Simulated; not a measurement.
## How well does each level of theory give the bulk modulus of bcc Fe?

Reference value: 174 GPa (measured, corrected for temperature and zero-point phonon effects, sources range from 170 to 175; as tabulated in Levämäki et al. (2014), arXiv:1402.3671).

| level (code) | value (GPa) | cell (Å³/atom) | error (%) |
|---|---|---|---|
| LDA | 249 | 10.40 | +43 |
| PBE | 197 | 11.34 | +13.2 |
| r²SCAN | 170 | 11.77 | -2.3 |
| HSE06 | 166 | 12.34 | -4.6 |

Nearest, and too close to rank with a margin of 2.4 % (twice that across the reference) picked here for doubts on the reference and the settings: r²SCAN (-2.3 %), HSE06 (-4.6 %). Farthest off: LDA (+43 %). Within 15 %: PBE, r²SCAN, HSE06. The least costly first-principles kind among them: DFT without exact exchange (PBE, r²SCAN). LDA's large miss is its known overbinding of ferromagnetic bcc Fe: its cell is the smallest of the four and its bulk modulus the highest.

Spin-polarised runs: LDA (parallel moments), PBE (parallel moments), r²SCAN (parallel moments), HSE06 (parallel moments). Each level is taken at its own relaxed cell. Cutoffs and k meshes differ between the levels. The program's density-functional and Hartree–Fock values are scalar-relativistic unless marked +SOC, with PAW data made under PBE.

Differences are worked out from the printed values.

The program is an electronic-structure code.
